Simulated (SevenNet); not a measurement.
**Rock-salt SrSe**

Method: the machine-learned potential SevenNet-0 (trained on PBE and PBE+U data).

Cell (relaxed at this level):

SrSe has the cubic space group Fm-3m (No. 225), the rock salt structure, Pearson symbol cF8. Cell: a = 6.3024 Å, b = 6.3024 Å, c = 6.3024 Å, α = 90.00°, β = 90.00°, γ = 90.00°. Sr on 4a sees 6 Se at 3.151 Å (octahedral). Se on 4b has 6 Sr at 3.151 Å (octahedral). (Neighbours: up to the widest gap in distance over summed covalent radii, below 1.35, at either atom; cation-cation and far metal-metal contacts left out.)
(The calculation used a cell of 2 atoms; values per cell refer to that cell.)

```yaml
equilibrium_lattice_constant_a: 6.302 Å
volume_per_atom: 31.29 Å³/atom
```

Measured, for comparison: lattice constant a 6.234 Å, equilibrium volume per atom 30.28 Å³/atom (room temperature, no zero-point or thermal correction; as tabulated in Lucero et al. (2012), arXiv:1111.4515). Computed (rounded) less measured: lattice constant a +1.1 %, equilibrium volume per atom +3.3 %.

A machine-learned potential is trained on density-functional data: it inherits that level's misses and adds fitting errors of its own.
